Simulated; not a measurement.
# C4H4FN: single points with varied inputs

How do the results and run time of C4H4FN respond when the settings are drawn wide?

Computed with an electronic-structure code, Gaussian basis. Level: the settings change from run to run.

### 1 The molecule

An earlier PBE0-D4 in a triple-zeta def2 set relaxation fixed the geometry.

SMILES `Fc1ccc[nH]1`, 10 atoms, charge 0, spin multiplicity 1.

Atoms are counted from 1 here; the program's logs count them from 0.

Bond lengths: F1–C2 1.324 Å, C2–C3 1.361 Å, C2–N6 1.353 Å, C3–C4 1.424 Å, C3–H7 1.077 Å, C4–C5 1.367 Å, C4–H8 1.078 Å, C5–N6 1.374 Å, C5–H9 1.077 Å, N6–H10 1.004 Å. Angles: F1–C2–C3 130.7°, F1–C2–N6 119.0°, C3–C2–N6 110.3°, C2–C3–C4 105.4°, C2–C3–H7 126.3°, C4–C3–H7 128.3°, C3–C4–C5 108.2°, C3–C4–H8 126.2°, C5–C4–H8 125.6°, C4–C5–N6 107.6°, C4–C5–H9 131.3°, N6–C5–H9 121.1°, C2–N6–C5 108.4°, C2–N6–H10 124.8°, C5–N6–H10 126.7°.

### 2 B97M-V/def2-TZVPP

Contents of in.yaml:

```yaml
crystal:
  periodic: [false, false, false]
  atoms:
    - {symbol: F, position_ang: [1.907568, 0.395675, -1.476477]}
    - {symbol: C, position_ang: [0.899051, 0.102177, -0.669795]}
    - {symbol: C, position_ang: [0.543946, -1.074861, -0.084891]}
    - {symbol: C, position_ang: [-0.625236, -0.782281, 0.673222]}
    - {symbol: C, position_ang: [-0.918448, 0.543021, 0.512309]}
    - {symbol: N, position_ang: [0.032064, 1.081129, -0.320971]}
    - {symbol: H, position_ang: [1.054228, -2.017875, -0.187294]}
    - {symbol: H, position_ang: [-1.186500, -1.481415, 1.272420]}
    - {symbol: H, position_ang: [-1.713383, 1.148796, 0.913614]}
    - {symbol: H, position_ang: [0.090013, 2.034632, -0.629236]}
basis:
  gaussian: {orbitals: def2-TZVPP}
hamiltonian: {xc: {name: B97M-V}}
```

On the command line:

```
$ dft run in.yaml --threads 4 --pin off --events-out ev --progress --plain --max-ram 10444MiB
```

Log:

```text
Functional definition: B97M-V
  name "B97M-V"
  cite "Mardirossian & Head-Gordon, J. Chem. Phys. 142, 074111 (2015) doi:10.1063/1.4907719"
  cite "Becke, J. Chem. Phys. 107, 8554 (1997) doi:10.1063/1.475007"
  cite "Vydrov & Van Voorhis, J. Chem. Phys. 133, 244103 (2010) doi:10.1063/1.3521275"
  # Of w^i u^j: cxij and so on, Table III.
  parameter cx00 = 1.000
  parameter cx01 = 1.308
  parameter cx02 = 1.901
  parameter cx10 = 0.416
  parameter cx11 = 3.070
  parameter css00 = 1.000
  parameter css02 = -1.855
  parameter css10 = -5.668
  parameter css32 = -20.497
  parameter css42 = -20.364
  parameter cos00 = 1.000
  parameter cos01 = 1.573
  parameter cos03 = -6.298
  parameter cos10 = 2.535
  parameter cos32 = -6.427
  parameter b = 6.0
  parameter c = 0.01
  gx(w, u) = cx00 + cx01*u + cx02*u^2 + (cx10 + cx11*u)*w
  gss(w, u) = css00 + css02*u^2 + css10*w + (css32*w^3 + css42*w^4)*u^2
  gos(w, u) = cos00 + cos01*u + cos03*u^3 + cos10*w + cos32*w^3*u^2
  exchange = spin_sum(e_x_unif_s*gx(b97_w, b97_u_x))
  correlation = spin_sum(e_c_pw_mod_same_spin*gss(b97_w, b97_u_same))
      + integral(e_c_pw_mod_opposite_spin*gos(b97_w_opposite, b97_u_opposite)) + vv10(b, c)
1267 factors; their error is unknown
mean field evaluation 1: about -8411.0213 eV, gradient 6.8e1 eV
mean field evaluation 2: about -8397.0855 eV, gradient 1.0e2 eV
mean field evaluation 4: about -8421.4849 eV, gradient 8.7e0 eV
mean field evaluation 8: about -8421.6495 eV, gradient 3.5e-1 eV
mean field evaluation 16: about -8421.6208 eV, gradient 2.9e-3 eV
mean field -8421.62083837 eV, -309.4888574305 hartree, gradient 2.2e-5 eV, S^2 0.000000; 0 other end points of the search recorded, 0 dependent functions left out
reference -8421.62088914 eV, -309.4888592961 hartree; 22, 22 occupied and 220, 220 virtual orbitals, 1267 factors
Total energy: -8421.62088914 eV, -309.4888592961 hartree
```

It took 5.5 s on 4 threads of AMD EPYC 7B13, shared host; peak memory 0.38 GiB.

### 3 r2SCAN50/aug-cc-pVTZ

This run has D3(BJ) with three-body dispersion.

in.yaml, as its differences from that of step 2:

```diff
@@ -14,3 +14,4 @@
 basis:
-  gaussian: {orbitals: def2-TZVPP}
-hamiltonian: {xc: {name: B97M-V}}
+  gaussian: {orbitals: aug-cc-pVTZ}
+hamiltonian: {xc: {name: r2SCAN50}, dispersion: d3bjatm}
+output: {forces: true}
```

Launched as before.

Log:

```text
Functional definition: r2SCAN50
  name "r2SCAN50"
  cite "Bursch, Neugebauer, Ehlert & Grimme, J. Chem. Phys. 156, 134105 (2022) doi:10.1063/5.0086040"
  cite "Furness, Kaplan, Ning, Perdew & Sun, J. Phys. Chem. Lett. 11, 8208 (2020) doi:10.1021/acs.jpclett.0c02405"
  cite "Furness, Kaplan, Ning, Perdew & Sun, J. Phys. Chem. Lett. 11, 9248 (2020) doi:10.1021/acs.jpclett.0c03077"
  parent r2scan
  parameter a = 0.5
  parameter k0 = 0.174
  parameter k1 = 0.065
  parameter a1 = 4.9479
  exchange = (1 - a)*r2scan_x(k0 = k0, k1 = k1, a1 = a1) + a*exact_x
  correlation = r2scan_c
1605 factors; their error is unknown
mean field evaluation 1: about -8409.2076 eV, gradient 5.6e1 eV
mean field evaluation 2: about -8410.3223 eV, gradient 5.1e1 eV
mean field evaluation 4: about -8416.0324 eV, gradient 3.0e0 eV
mean field evaluation 8: about -8416.0543 eV, gradient 4.1e-2 eV
mean field evaluation 16: about -8416.0659 eV, gradient 2.0e-4 eV
mean field -8416.06587154 eV, -309.2847161648 hartree, gradient 3.3e-5 eV, S^2 0.000000; 0 other end points of the search recorded, 0 dependent functions left out
the calculation of the forces begins
reference -8416.06588590 eV, -309.2847166925 hartree; 22, 22 occupied and 346, 346 virtual orbitals, 1605 factors
Total energy: -8416.13614921 eV, -309.2872988214 hartree
Atom 0 at     1.907568     0.395675    -1.476477 Å, force    -0.625329    -0.161393     0.494397 eV/Å
Atom 1 at     0.899051     0.102177    -0.669795 Å, force    -0.074470    -0.017457     0.060655 eV/Å
Atom 2 at     0.543946    -1.074861    -0.084891 Å, force     0.112414     0.376614    -0.185779 eV/Å
Atom 3 at    -0.625236    -0.782281     0.673222 Å, force    -0.055205     0.386898    -0.071027 eV/Å
Atom 4 at    -0.918448     0.543021     0.512309 Å, force     0.241751    -0.301813    -0.085313 eV/Å
Atom 5 at     0.032064     1.081129    -0.320971 Å, force     0.136028    -0.170266    -0.052828 eV/Å
Atom 6 at     1.054228    -2.017875    -0.187294 Å, force    -0.163023     0.317018     0.028215 eV/Å
Atom 7 at    -1.186500    -1.481415     1.272420 Å, force     0.180750     0.238171    -0.197188 eV/Å
Atom 8 at    -1.713383     1.148796     0.913614 Å, force     0.271019    -0.203429    -0.137343 eV/Å
Atom 9 at     0.090013     2.034632    -0.629236 Å, force    -0.023934    -0.464342     0.146211 eV/Å
Dipole moment:    -0.201340     0.304415     0.059532 e Å
```

Run time: 9.5 s. Hardware: 4 threads of AMD EPYC 7B13, shared host; peak memory 1.6 GiB.

Largest force 0.813 eV/Å, dipole 1.78 D.

### 4 HSE06/def2-mTZVPP

Set apart from the defaults: multiplicity 3, D4 dispersion, relativity set to scalar, high accuracy.

in.yaml, as its differences from that of step 3:

```diff
@@ -14,4 +14,6 @@
 basis:
-  gaussian: {orbitals: aug-cc-pVTZ}
-hamiltonian: {xc: {name: r2SCAN50}, dispersion: d3bjatm}
+  gaussian: {orbitals: def2-mTZVPP}
+magnetization: {spin_polarized: true, initial_magnetization: 2}
+hamiltonian: {xc: {name: HSE06}, dispersion: d4, pseudopotentials: {relativity: scalar}}
+accuracy: high
 output: {forces: true}
```

Same command.

Log:

```text
Functional definition: HSE06
  name "HSE06"
  cite "Heyd, Scuseria & Ernzerhof, J. Chem. Phys. 118, 8207 (2003) doi:10.1063/1.1564060"
  cite "Krukau, Vydrov, Izmaylov & Scuseria, J. Chem. Phys. 125, 224106 (2006) doi:10.1063/1.2404663"
  cite "Heyd & Scuseria, J. Chem. Phys. 120, 7274 (2004) doi:10.1063/1.1668634"
  cite "Ernzerhof & Perdew, J. Chem. Phys. 109, 3313 (1998) doi:10.1063/1.476928"
  cite "Perdew, Burke & Ernzerhof, Phys. Rev. Lett. 77, 3865 (1996) doi:10.1103/PhysRevLett.77.3865"
  parent pbe
  parameter a = 0.25
  parameter omega = 0.11/bohr
  # The whole range is PBE's own exchange, as in plane waves. The composition of these papers is wPBEh.
  exchange = pbe_x - a*pbe_x_sr(omega) + a*exact_x_sr(omega)
  correlation = pbe_c
3049 factors; integrals over basis functions are off by at most 5.4e-9 eV
104 factors; integrals over basis functions are off by at most 1.7e-9 eV
mean field evaluation 1: about -8402.0644 eV, gradient 4.8e1 eV
mean field evaluation 2: about -8378.7137 eV, gradient 7.9e1 eV
mean field evaluation 4: about -8412.1667 eV, gradient 1.0e1 eV
mean field evaluation 8: about -8412.6306 eV, gradient 5.9e-1 eV
mean field evaluation 16: about -8412.6785 eV, gradient 1.7e-2 eV
mean field evaluation 32: about -8412.6785 eV, gradient 9.5e-7 eV
mean field -8412.67850736 eV, -309.1602328270 hartree, gradient 4.4e-8 eV, S^2 2.025650; 2 other end points of the search recorded, 0 dependent functions left out
the calculation of the forces begins
reference -8412.67851063 eV, -309.1602329474 hartree; 23, 21 occupied and 121, 123 virtual orbitals, 3049 factors
Total energy: -8412.84254558 eV, -309.1662611206 hartree
Relativity: scalar
Atom 0 at     1.907568     0.395675    -1.476477 Å, force    -0.216872    -0.061930     0.173310 eV/Å
Atom 1 at     0.899051     0.102177    -0.669795 Å, force     1.586647    -0.375632    -1.035727 eV/Å
Atom 2 at     0.543946    -1.074861    -0.084891 Å, force    -1.878576    -1.361583     1.731432 eV/Å
Atom 3 at    -0.625236    -0.782281     0.673222 Å, force     2.876893    -6.579324    -0.222281 eV/Å
Atom 4 at    -0.918448     0.543021     0.512309 Å, force    -2.573373     5.092910     0.419665 eV/Å
Atom 5 at     0.032064     1.081129    -0.320971 Å, force     0.094995     3.654163    -1.090767 eV/Å
Atom 6 at     1.054228    -2.017875    -0.187294 Å, force    -0.032547    -0.050726     0.037562 eV/Å
Atom 7 at    -1.186500    -1.481415     1.272420 Å, force     0.105158    -0.089161    -0.050458 eV/Å
Atom 8 at    -1.713383     1.148796     0.913614 Å, force     0.042303    -0.061487    -0.013158 eV/Å
Atom 9 at     0.090013     2.034632    -0.629236 Å, force    -0.004627    -0.167229     0.050422 eV/Å
Dipole moment:    -0.108441     0.193389     0.023949 e Å
```

Run time: 10 s. Hardware: 4 threads of AMD EPYC 7B13, shared host; peak memory 0.9 GiB.

Largest force 7.184 eV/Å, dipole 1.07 D, ⟨S²⟩ 2.026.

### 5 PBE-QIDH/def2-SVPD

in.yaml, as its differences from that of step 4:

```diff
@@ -14,6 +14,4 @@
 basis:
-  gaussian: {orbitals: def2-mTZVPP}
-magnetization: {spin_polarized: true, initial_magnetization: 2}
-hamiltonian: {xc: {name: HSE06}, dispersion: d4, pseudopotentials: {relativity: scalar}}
-accuracy: high
+  gaussian: {orbitals: def2-SVPD}
+hamiltonian: {xc: {name: PBE-QIDH}}
 output: {forces: true}
```

The command is unchanged.

Log:

```text
Functional definition: PBE-QIDH
  name "PBE-QIDH"
  cite "Brémond, Sancho-García, Pérez-Jiménez & Adamo, J. Chem. Phys. 141, 031101 (2014) doi:10.1063/1.4890314"
  cite "Perdew, Burke & Ernzerhof, Phys. Rev. Lett. 77, 3865 (1996) doi:10.1103/PhysRevLett.77.3865"
  parameter a = 3^(-1/3)
  parameter c = 1/3
  exchange = (1 - a)*pbe_x + a*exact_x
  correlation = (1 - c)*pbe_c + c*(mp2_os + mp2_ss)
1540 factors; integrals over basis functions are off by at most 1.0e-3 eV
mean field evaluation 1: about -8388.1153 eV, gradient 3.8e1 eV
mean field evaluation 2: about -8388.5633 eV, gradient 3.8e1 eV
mean field evaluation 4: about -8391.9056 eV, gradient 3.9e0 eV
mean field evaluation 8: about -8391.9537 eV, gradient 3.2e-1 eV
mean field evaluation 16: about -8391.9540 eV, gradient 2.5e-4 eV
mean field -8391.95398180 eV, -308.3986205604 hartree, gradient 3.8e-6 eV, S^2 0.000000; 0 other end points of the search recorded, 0 dependent functions left out
6 core orbitals not correlated: weight in the atoms' cores, before any rotation towards them, 1.000 or more for the frozen orbitals, at most 0.000 for the correlated occupied ones
reference -8391.95399481 eV, -308.3986210386 hartree; 16, 16 occupied and 133, 133 virtual orbitals, 1540 factors
second order -27.87013924 eV of doubles, -0.00000000 eV of singles
the calculation of the forces begins
Total energy: -8401.24404123 eV, -308.7400239473 hartree
Atom 0 at     1.907568     0.395675    -1.476477 Å, force    -0.065042    -0.021172     0.052640 eV/Å
Atom 1 at     0.899051     0.102177    -0.669795 Å, force     0.143276     0.209544    -0.159559 eV/Å
Atom 2 at     0.543946    -1.074861    -0.084891 Å, force    -0.000728    -0.087988     0.025544 eV/Å
Atom 3 at    -0.625236    -0.782281     0.673222 Å, force     0.011241    -0.143343     0.030064 eV/Å
Atom 4 at    -0.918448     0.543021     0.512309 Å, force     0.031049     0.193796    -0.073222 eV/Å
Atom 5 at     0.032064     1.081129    -0.320971 Å, force     0.005012    -0.021742    -0.000205 eV/Å
Atom 6 at     1.054228    -2.017875    -0.187294 Å, force     0.090075    -0.158219    -0.020458 eV/Å
Atom 7 at    -1.186500    -1.481415     1.272420 Å, force    -0.095688    -0.110922     0.099290 eV/Å
Atom 8 at    -1.713383     1.148796     0.913614 Å, force    -0.120716     0.089224     0.062071 eV/Å
Atom 9 at     0.090013     2.034632    -0.629236 Å, force     0.001521     0.050820    -0.016166 eV/Å
Dipole moment:    -0.206433     0.310477     0.061490 e Å
```

It took 6.5 s on 4 threads of AMD EPYC 7B13, shared host; peak memory 0.59 GiB.

Largest force 0.300 eV/Å, dipole 1.82 D.

### 6 HSE06/ANO-RCC-VTZP

Set apart from the defaults: density fitting with cc-pVTZ-jkfit, D3(BJ) with three-body dispersion, the search for lower states set to full.

in.yaml, as its differences from that of step 5:

```diff
@@ -14,4 +14,4 @@
 basis:
-  gaussian: {orbitals: def2-SVPD}
-hamiltonian: {xc: {name: PBE-QIDH}}
-output: {forces: true}
+  gaussian: {orbitals: ANO-RCC-VTZP, fitting: {mean_field: cc-pVTZ-jkfit}}
+hamiltonian: {xc: {name: HSE06}, dispersion: d3bjatm}
+scf: {lower_state_search: full}
```

Launched as before.

Log:

```text
Functional definition: HSE06
  name "HSE06"
  cite "Heyd, Scuseria & Ernzerhof, J. Chem. Phys. 118, 8207 (2003) doi:10.1063/1.1564060"
  cite "Krukau, Vydrov, Izmaylov & Scuseria, J. Chem. Phys. 125, 224106 (2006) doi:10.1063/1.2404663"
  cite "Heyd & Scuseria, J. Chem. Phys. 120, 7274 (2004) doi:10.1063/1.1668634"
  cite "Ernzerhof & Perdew, J. Chem. Phys. 109, 3313 (1998) doi:10.1063/1.476928"
  cite "Perdew, Burke & Ernzerhof, Phys. Rev. Lett. 77, 3865 (1996) doi:10.1103/PhysRevLett.77.3865"
  parent pbe
  parameter a = 0.25
  parameter omega = 0.11/bohr
  # The whole range is PBE's own exchange, as in plane waves. The composition of these papers is wPBEh.
  exchange = pbe_x - a*pbe_x_sr(omega) + a*exact_x_sr(omega)
  correlation = pbe_c
594 factors; integrals over basis functions are off by at most 4.1e-1 eV
594 factors; integrals over basis functions are off by at most 1.3e-6 eV
mean field evaluation 1: about -8409.2672 eV, gradient 6.3e1 eV
mean field evaluation 2: about -8409.2694 eV, gradient 6.3e1 eV
mean field evaluation 4: about -8417.8147 eV, gradient 1.3e1 eV
mean field evaluation 8: about -8418.1405 eV, gradient 9.4e-2 eV
mean field evaluation 16: about -8418.1408 eV, gradient 6.8e-5 eV
mean field -8418.14084075 eV, -309.3609698769 hartree, gradient 6.8e-5 eV, S^2 0.000000; 0 other end points of the search recorded, 0 dependent functions left out
reference -8418.14089521 eV, -309.3609718780 hartree; 22, 22 occupied and 214, 214 virtual orbitals, 594 factors
Total energy: -8418.27002708 eV, -309.3657173867 hartree
Relativity: scalar
```

Run time: 3.6 s. Hardware: 4 threads of AMD EPYC 7B13, shared host; peak memory 0.68 GiB.

### 7 wB97M-V/def2-mTZVPP

Set apart from the defaults: charge +1, multiplicity 2, a point charge of -1.00 e beside it, high accuracy.

in.yaml, as its differences from that of step 6:

```diff
@@ -14,4 +14,7 @@
 basis:
-  gaussian: {orbitals: ANO-RCC-VTZP, fitting: {mean_field: cc-pVTZ-jkfit}}
-hamiltonian: {xc: {name: HSE06}, dispersion: d3bjatm}
-scf: {lower_state_search: full}
+  gaussian: {orbitals: def2-mTZVPP, point_charges: [{charge: -1.00, position_ang: [5.459, 0.010, -0.843]}]}
+total_charge: 1
+magnetization: {spin_polarized: true, initial_magnetization: 1}
+hamiltonian: {xc: {name: wB97M-V}}
+accuracy: high
+output: {forces: true}
```

Launched as before.

Log:

```text
Functional definition: wB97M-V
  name "wB97M-V"
  cite "Mardirossian & Head-Gordon, J. Chem. Phys. 144, 214110 (2016) doi:10.1063/1.4952647"
  cite "Becke, J. Chem. Phys. 107, 8554 (1997) doi:10.1063/1.475007"
  cite "Vydrov & Van Voorhis, J. Chem. Phys. 133, 244103 (2010) doi:10.1063/1.3521275"
  # Of w^i u^j: cxij and so on, Table III.
  parameter omega = 0.3/bohr
  parameter cx = 0.15
  parameter cx01 = 1.007
  parameter cx10 = 0.259
  parameter css00 = 0.443
  parameter css04 = -1.437
  parameter css10 = -4.535
  parameter css20 = -3.390
  parameter css43 = 4.278
  parameter cos00 = 1.000
  parameter cos10 = 1.358
  parameter cos20 = 2.924
  parameter cos21 = -8.812
  parameter cos60 = -1.390
  parameter cos61 = 9.142
  parameter b = 6.0
  parameter c = 0.01
  gx(w, u) = 1 - cx + cx01*u + cx10*w
  gss(w, u) = css00 + css04*u^4 + css10*w + css20*w^2 + css43*w^4*u^3
  gos(w, u) = cos00 + cos10*w + (cos20 + cos21*u)*w^2 + (cos60 + cos61*u)*w^6
  exchange = spin_sum(e_x_unif_sr(omega)*gx(b97_w, b97_u_x)) + cx*exact_x_sr(omega) + exact_x_lr(omega)
  correlation = spin_sum(e_c_pw_mod_same_spin*gss(b97_w, b97_u_same))
      + integral(e_c_pw_mod_opposite_spin*gos(b97_w_opposite, b97_u_opposite)) + vv10(b, c)
3050 factors; integrals over basis functions are off by at most 5.9e-9 eV
416 factors; integrals over basis functions are off by at most 1.8e-9 eV
mean field evaluation 1: about -8407.0097 eV, gradient 4.2e1 eV
mean field evaluation 2: about -8410.1501 eV, gradient 3.2e1 eV
mean field evaluation 4: about -8413.5985 eV, gradient 1.7e0 eV
mean field evaluation 8: about -8413.7949 eV, gradient 2.2e-1 eV
mean field evaluation 16: about -8413.7958 eV, gradient 7.1e-3 eV
mean field evaluation 32: about -8413.7958 eV, gradient 2.4e-6 eV
mean field -8413.79583385 eV, -309.2012938182 hartree, gradient 6.4e-8 eV, S^2 0.761356; 2 other end points of the search recorded, 0 dependent functions left out
the calculation of the forces begins
reference -8413.79583770 eV, -309.2012939597 hartree; 22, 21 occupied and 122, 123 virtual orbitals, 3050 factors
Total energy: -8413.79583770 eV, -309.2012939597 hartree
Atom 0 at     1.907568     0.395675    -1.476477 Å, force    -1.869582    -0.738766     1.561516 eV/Å
Atom 1 at     0.899051     0.102177    -0.669795 Å, force     2.410467     2.958816    -2.368831 eV/Å
Atom 2 at     0.543946    -1.074861    -0.084891 Å, force    -2.028877    -2.078920     2.024979 eV/Å
Atom 3 at    -0.625236    -0.782281     0.673222 Å, force     1.679299    -2.435745    -0.548088 eV/Å
Atom 4 at    -0.918448     0.543021     0.512309 Å, force     0.357092     1.617718    -0.682873 eV/Å
Atom 5 at     0.032064     1.081129    -0.320971 Å, force    -0.260107     0.353366     0.054132 eV/Å
Atom 6 at     1.054228    -2.017875    -0.187294 Å, force     0.090662    -0.010077     0.009763 eV/Å
Atom 7 at    -1.186500    -1.481415     1.272420 Å, force     0.054743    -0.018446    -0.017376 eV/Å
Atom 8 at    -1.713383     1.148796     0.913614 Å, force    -0.038370     0.023942     0.030567 eV/Å
Atom 9 at     0.090013     2.034632    -0.629236 Å, force     0.108622     0.323291    -0.099979 eV/Å
Dipole moment:    -0.240925     0.190193     0.207535 e Å
```

Wall time 42 s (4 threads of AMD EPYC 7B13, shared host); peak memory 1.6 GiB.

Largest force 4.492 eV/Å, ⟨S²⟩ 0.761.

### 8 B97/STO-3G

Options: charge -1, multiplicity 2, high accuracy.

in.yaml, as its differences from that of step 7:

```diff
@@ -14,6 +14,6 @@
 basis:
-  gaussian: {orbitals: def2-mTZVPP, point_charges: [{charge: -1.00, position_ang: [5.459, 0.010, -0.843]}]}
-total_charge: 1
+  gaussian: {orbitals: STO-3G}
+total_charge: -1
 magnetization: {spin_polarized: true, initial_magnetization: 1}
-hamiltonian: {xc: {name: wB97M-V}}
+hamiltonian: {xc: {name: B97}}
 accuracy: high
```

Same command.

Log:

```text
Functional definition: B97
  name "B97"
  cite "Becke, J. Chem. Phys. 107, 8554 (1997) doi:10.1063/1.475007"
  parameter cx = 0.1943
  parameter cx0 = 0.8094
  parameter cx1 = 0.5073
  parameter cx2 = 0.7481
  parameter css0 = 0.1737
  parameter css1 = 2.3487
  parameter css2 = -2.4868
  parameter cos0 = 0.9454
  parameter cos1 = 0.7471
  parameter cos2 = -4.5961
  exchange = spin_sum(e_x_unif_s*poly(b97_u_x, cx0, cx1, cx2)) + cx*exact_x
  correlation = spin_sum(e_c_pw_same_spin*poly(b97_u_same, css0, css1, css2))
      + integral(e_c_pw_opposite_spin*poly(b97_u_opposite, cos0, cos1, cos2))
737 factors; integrals over basis functions are off by at most 5.7e-9 eV
mean field evaluation 1: about -8295.3598 eV, gradient 2.2e1 eV
mean field evaluation 2: about -8289.4746 eV, gradient 3.7e1 eV
mean field evaluation 4: about -8299.3105 eV, gradient 4.1e0 eV
mean field evaluation 8: about -8299.4065 eV, gradient 2.4e-1 eV
mean field evaluation 16: about -8299.4072 eV, gradient 2.9e-4 eV
mean field -8299.40722205 eV, -304.9975898700 hartree, gradient 6.7e-8 eV, S^2 0.764169; 0 other end points of the search recorded, 0 dependent functions left out
the calculation of the forces begins
reference -8299.40722332 eV, -304.9975899167 hartree; 23, 22 occupied and 11, 12 virtual orbitals, 737 factors
Total energy: -8299.40722332 eV, -304.9975899167 hartree
Atom 0 at     1.907568     0.395675    -1.476477 Å, force     3.360326     0.914654    -2.670255 eV/Å
Atom 1 at     0.899051     0.102177    -0.669795 Å, force     2.782662    -2.477462    -1.305956 eV/Å
Atom 2 at     0.543946    -1.074861    -0.084891 Å, force    -1.752732    -2.344632     1.916943 eV/Å
Atom 3 at    -0.625236    -0.782281     0.673222 Å, force     1.159882    -3.774598     0.223926 eV/Å
Atom 4 at    -0.918448     0.543021     0.512309 Å, force    -4.573309     1.483958     2.869301 eV/Å
Atom 5 at     0.032064     1.081129    -0.320971 Å, force    -0.686392     5.328206    -1.001167 eV/Å
Atom 6 at     1.054228    -2.017875    -0.187294 Å, force     0.259646    -0.543623    -0.033995 eV/Å
Atom 7 at    -1.186500    -1.481415     1.272420 Å, force    -0.283434    -0.444482     0.327962 eV/Å
Atom 8 at    -1.713383     1.148796     0.913614 Å, force    -0.347796     0.279999     0.171589 eV/Å
Atom 9 at     0.090013     2.034632    -0.629236 Å, force     0.081147     1.577981    -0.498348 eV/Å
Dipole moment:     0.309325     0.369709    -0.325576 e Å
```

Wall time 6 s (4 threads of AMD EPYC 7B13, shared host); peak memory 0.66 GiB.

Largest force 5.599 eV/Å, ⟨S²⟩ 0.764.

[end of part 1 of 2]
